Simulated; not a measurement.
Question: Al (fcc (Cu type), Fm-3m) is relaxed with LDA (plane waves, PAW). What lattice parameters of the conventional cell result?

Answer: a = 3.983 Å.

Measured, for comparison: a (Å) 4.018 [static lattice; 0 K; as given in Daniel Mejia-Rodriguez, S. B. Trickey, Physical review. B. (2018), arXiv:1807.09216] against 3.983. The calculation is for a static lattice.

The LDA relaxation kept the symmetry of its start.

Potentials: the earlier of the program's two PAW sets. The files were generated under PBE; for other functionals the program regenerates the frozen cores, and for LDA and PBEsol the local potential too.
